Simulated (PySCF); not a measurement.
Calculation: PySCF with PBE0-D3(BJ)/def2-TZVP.

```python
import json, numpy as np
from pyscf import gto, dft
from fastk import lowrank_exchange
atoms = """
N     -0.000494     0.425687    -0.000001
H      0.804426    -0.211910    -0.000003
H     -0.803931    -0.213778     0.000003
"""
def scf(charge, spin, dm0=None):
    mol = gto.M(atom=atoms, basis='def2-tzvp', ecp={}, charge=charge, spin=spin, verbose=4, max_memory=5040)
    mf = dft.KS(mol, xc='pbe0').density_fit(auxbasis="def2-universal-jkfit")
    mf.disp = 'd3bj'
    mf.grids.level = 3
    mf.conv_tol = 1e-8
    mf.max_cycle = 60
    mf.kernel(dm0)
    if not mf.converged:
        mf = mf.newton().run(mf.mo_coeff, mf.mo_occ).undo_soscf()
    return mf
mf = scf(0, 1)
lowrank_exchange(mf)  # same exchange matrices as the stock routine, built faster for response steps
mo, _, stable, _ = mf.stability(return_status=True)
if not stable:
    mf.kernel(mf.make_rdm1(mo, mf.mo_occ))
e, occ = np.ravel(mf.mo_energy), np.ravel(mf.mo_occ)
ev = 27.211386245988
occupied, empty = np.sort(e[occ > 0]) * ev, np.sort(e[occ == 0]) * ev
print("highest occupied levels (eV):", np.round(occupied[-6:], 3))
print("lowest empty levels (eV):", np.round(empty[:6], 3))
res = dict(converged=bool(mf.converged), energy=mf.e_tot, dispersion=float(mf.get_dispersion()) if mf.do_disp() else 0.0, nlc=bool(mf.do_nlc()), nao=mf.mol.nao, cycles=mf.cycles,
           occupied=occupied[-8:].tolist(), empty=empty[:8].tolist(), dipole=mf.dip_moment().tolist(), s2=float(mf.spin_square()[0]),
           mulliken=mf.mulliken_pop(verbose=3)[1].tolist(), meta_lowdin=mf.mulliken_meta(verbose=3)[1].tolist())
res["spin_pop"] = mf.mulliken_spin_pop(verbose=3)[1].tolist()
json.dump(res, open("result.json", "w"))
```

Output (fastk is a local helper that only speeds up exchange builds; the second block of atomic charges is the meta-Löwdin one):

```
nuclear repulsion = 7.54376309613565
number of shells = 19
number of NR pGTOs = 62
number of NR cGTOs = 43
basis = def2-tzvp
ecp = {}

******** <class 'pyscf.df.df_jk.DFUKS'> ********
method = DFUKS
initial guess = minao
damping factor = 0
level_shift factor = 0
DIIS = <class 'pyscf.scf.diis.CDIIS'>
diis_start_cycle = 1
diis_space = 8
diis_damp = 0
SCF conv_tol = 1e-08
SCF conv_tol_grad = None
SCF max_cycles = 60
direct_scf = False
number electrons alpha = 5  beta = 4
XC library pyscf.dft.libxc version 7.1.2
    S. Lehtola, C. Steigemann, M. J. T. Oliveira, and M. A. L. Marques,  SoftwareX 7, 1–5 (2018)
XC functionals = pbe0
    C. Adamo and V. Barone,  J. Chem. Phys. 110, 6158 (1999)
    M. Ernzerhof and G. E. Scuseria,  J. Chem. Phys. 110, 5029 (1999)
radial grids:
    Treutler-Ahlrichs [JCP 102, 346 (1995); DOI:10.1063/1.469408] (M4) radial grids

becke partition: Becke, JCP 88, 2547 (1988); DOI:10.1063/1.454033
grids dens level: 3
symmetrized grids: False
small_rho_cutoff = 0
tot grids = 33520
******** <class 'pyscf.df.df.DF'> ********
auxbasis = def2-universal-jkfit
Calc dispersion correction with DFTD3.
Parameters: xc=pbe0, version=d3bj, atm=False
init E= -55.6693738245746
  alpha nocc = 5  HOMO = -0.262936598670134  LUMO = 0.0313118602857898
  beta  nocc = 4  HOMO = -0.347585300003995  LUMO = -0.262936598670123

WARN: HOMO -0.262936598670134 >= LUMO -0.262936598670123

cycle= 1 E= -55.8252059350416  delta_E= -0.156  |g|= 0.139  |ddm|= 0.733
  alpha nocc = 5  HOMO = -0.308791913932179  LUMO = 0.0454993904517416
  beta  nocc = 4  HOMO = -0.289498512837266  LUMO = -0.0837580295380214
  HOMO = -0.289498512837  LUMO = -0.083758029538  gap/eV = 5.59848
cycle= 2 E= -55.8304871706323  delta_E= -0.00528  |g|= 0.0998  |ddm|= 0.168
  alpha nocc = 5  HOMO = -0.343948230359656  LUMO = 0.0442947289101632
  beta  nocc = 4  HOMO = -0.327372397267069  LUMO = -0.109438529097226
  HOMO = -0.327372397267  LUMO = -0.109438529097  gap/eV = 5.93028
cycle= 3 E= -55.8345874974919  delta_E= -0.0041  |g|= 0.0312  |ddm|= 0.0831
  alpha nocc = 5  HOMO = -0.335018185717439  LUMO = 0.0476696013538351
  beta  nocc = 4  HOMO = -0.318592766103443  LUMO = -0.0965453706534412
  HOMO = -0.318592766103  LUMO = -0.0965453706534  gap/eV = 6.04222
cycle= 4 E= -55.8350022471691  delta_E= -0.000415  |g|= 0.0048  |ddm|= 0.0205
  alpha nocc = 5  HOMO = -0.337203265112434  LUMO = 0.0469555396450652
  beta  nocc = 4  HOMO = -0.31884244916364  LUMO = -0.0965391407578053
  HOMO = -0.318842449164  LUMO = -0.0965391407578  gap/eV = 6.04918
cycle= 5 E= -55.8350182333776  delta_E= -1.6e-05  |g|= 0.000982  |ddm|= 0.00441
  alpha nocc = 5  HOMO = -0.337162051615023  LUMO = 0.0469871168367959
  beta  nocc = 4  HOMO = -0.318498924617305  LUMO = -0.0961927373736415
  HOMO = -0.318498924617  LUMO = -0.0961927373736  gap/eV = 6.04926
cycle= 6 E= -55.8350195125425  delta_E= -1.28e-06  |g|= 0.000254  |ddm|= 0.00151
  alpha nocc = 5  HOMO = -0.337212041781995  LUMO = 0.0469633088777464
  beta  nocc = 4  HOMO = -0.318491931857373  LUMO = -0.096222223197401
  HOMO = -0.318491931857  LUMO = -0.0962222231974  gap/eV = 6.04827
cycle= 7 E= -55.8350196125846  delta_E= -1e-07  |g|= 3.12e-05  |ddm|= 0.000544
  alpha nocc = 5  HOMO = -0.337207928735473  LUMO = 0.0469584644838328
  beta  nocc = 4  HOMO = -0.318485562377976  LUMO = -0.0962217436201911
  HOMO = -0.318485562378  LUMO = -0.0962217436202  gap/eV = 6.04811
cycle= 8 E= -55.8350196144473  delta_E= -1.86e-09  |g|= 3.67e-06  |ddm|= 9.48e-05
  alpha nocc = 5  HOMO = -0.337208017661684  LUMO = 0.0469583640569411
  beta  nocc = 4  HOMO = -0.318485404121933  LUMO = -0.0962217584679301
  HOMO = -0.318485404122  LUMO = -0.0962217584679  gap/eV = 6.04810
Extra cycle  E= -55.8350196144652  delta_E= -1.8e-11  |g|= 1.29e-06  |ddm|= 6.58e-06
converged SCF energy = -55.8350196144652  <S^2> = 0.75360373  2S+1 = 2.0036005
uhf_internal: lowest eigs of H = [0.15550088 0.4637867  0.5320163 ]
<class 'pyscf.df.df_jk.DFUKS'> wavefunction is stable in the internal stability analysis
highest occupied levels (eV): [-22.371 -13.272 -12.869  -9.356  -9.176  -8.666]
lowest empty levels (eV): [-2.618  1.063  1.278  2.986  3.103  8.607]
Calc dispersion correction with DFTD3.
Parameters: xc=pbe0, version=d3bj, atm=False
Dipole moment(X, Y, Z, Debye):  0.00227, -1.95102,  0.00000
 ** Mulliken atomic charges   ( Nelec_alpha | Nelec_beta ) **
charge of  0N =     -0.44792  (     4.25582      3.19210 )
charge of  1H =      0.22396  (     0.37209      0.40395 )
charge of  2H =      0.22396  (     0.37209      0.40395 )
 ** Mulliken pop alpha/beta on meta-lowdin orthogonal AOs **
 ** Mulliken atomic charges   ( Nelec_alpha | Nelec_beta ) **
charge of  0N =     -0.44068  (     4.24623      3.19445 )
charge of  1H =      0.22034  (     0.37689      0.40277 )
charge of  2H =      0.22034  (     0.37689      0.40277 )
 ** Mulliken Spin Density (per atom)  **
spin density of  0 N =      1.06372
spin density of  1 H =     -0.03186
spin density of  2 H =     -0.03186
```

Cost: around 9 core-seconds (rough).
